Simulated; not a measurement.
TiRu (CsCl type, Pm-3m), PBEsol (plane waves, PAW), all energies at zero smearing, with the estimated change up to a 700 eV cutoff added, with one set of potentials and settings (totals compare only within such a set). Cell of 2 atoms (1 Ti, 1 Ru): -8291.913 eV.

| element | reference phase | E (eV/atom) |
|---|---|---|
| Ti | P6/mmm, 3 atoms in the cell | -2473.9117 |
| Ru | P6_3/mmc, 2 atoms in the cell | -5816.5026 |

Formation energy per atom, worked out: (-8291.913 − 1×(-2473.9117) − 1×(-5816.5026))/2 = -0.749 eV/atom (-72 kJ per mol of atoms), at 0 K, without zero-point energy or fitted corrections.

Measured, for comparison: ΔH_f (eV/atom) -0.80 [room temperature; 298 K; as given in Amanda Wang, Ryan Kingsbury, Matthew McDermott et al., Scientific Reports (2021), doi:10.1038/s41598-021-94550-5] against -0.75. The calculation is for a static lattice.

The workflow started from an entry of the Crystallography Open Database (COD). Whether it is the stable phase at ambient conditions was not checked. The PBEsol relaxation kept the symmetry of its start; its stability against distortions is not shown here. No spin polarisation was allowed. The references are the lowest solids computed at this level, not always the standard phases.

Potentials: the later of the program's two PAW sets.
